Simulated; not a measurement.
System: CaCl₂ (Pnnm, No. 58). Method: HSE06 (PAW).

Run with plane-wave cutoff 500 eV, 4×4×6 k mesh (along the axes of the cell as run), gaussian smearing 0.02 eV, scalar-relativistic PAW data made under PBE.

Cell (relaxed with r²SCAN):

```cif
data_Ca2Cl4
_chemical_formula_sum 'Ca2 Cl4'
_space_group_name_H-M_alt 'Pnnm'
_space_group_IT_number 58
_space_group_name_Hall '-P 2 2n'
_cell_length_a 6.24949
_cell_length_b 6.49077
_cell_length_c 4.15498
_cell_angle_alpha 90.000
_cell_angle_beta 90.000
_cell_angle_gamma 90.000
loop_
_space_group_symop_operation_xyz
  'x, y, z'
  '-x, -y, -z'
  '-x, -y, z'
  'x, y, -z'
  'x+1/2, -y+1/2, -z+1/2'
  '-x+1/2, y+1/2, z+1/2'
  '-x+1/2, y+1/2, -z+1/2'
  'x+1/2, -y+1/2, z+1/2'
loop_
_atom_site_label
_atom_site_type_symbol
_atom_site_symmetry_multiplicity
_atom_site_Wyckoff_symbol
_atom_site_fract_x
_atom_site_fract_y
_atom_site_fract_z
_atom_site_occupancy
Ca1 Ca 2 a 0.00000 0.00000 0.00000 1
Cl1 Cl 4 g 0.27282 0.33188 0.00000 1
```

**Question.** Give the computed band gap.

**Answer.** 
- band gap: 7.03 eV (on the SCF k mesh)

Measured, for comparison: band gap 6.9 eV (temperature not stated, no zero-point or thermal correction; as tabulated in Aguado et al. (1999), arXiv:cond-mat/9901145).

Note: cell and atoms aren't relaxed at this level (pressure 0.5 GPa).

Computed values are for the static lattice.

Computing time: about 7 core-minutes (a rough figure).
